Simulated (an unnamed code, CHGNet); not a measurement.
Antifluorite Mg2Si: properties by level of theory

Reference values: formation enthalpy -0.269 eV/atom (measured, 298 K, copied from a table, unchecked, no zero-point or thermal correction; as tabulated in Wang et al. (2021), doi:10.1038/s41598-021-94550-5).

```csv
level (code),lattice constant a (Å),formation enthalpy (eV/atom)
CHGNet 0.3.0,?,?
PBEsol-D3(BJ) (unnamed code),6.246,?
Hartree–Fock (unnamed code),?,-0.364
```

Q: What belongs in the gaps?

A: 
- CHGNet 0.3.0, lattice constant a (Å): 6.363
- CHGNet 0.3.0, formation enthalpy (eV/atom): -0.057
- PBEsol-D3(BJ) (unnamed code), formation enthalpy (eV/atom): -0.163
- Hartree–Fock (unnamed code), lattice constant a (Å): 6.441

Machine-learned potentials (CHGNet 0.3.0) are trained on DFT data: a solid inside that data is no test of them.

Caveats: the energies of CHGNet 0.3.0 can hold anion corrections fitted to measured formation enthalpies (CHGNet 0.3.0). The unnamed code's density-functional and Hartree–Fock values are scalar-relativistic unless marked +SOC, with PAW data made under PBE.

Computed values are for the static lattice.
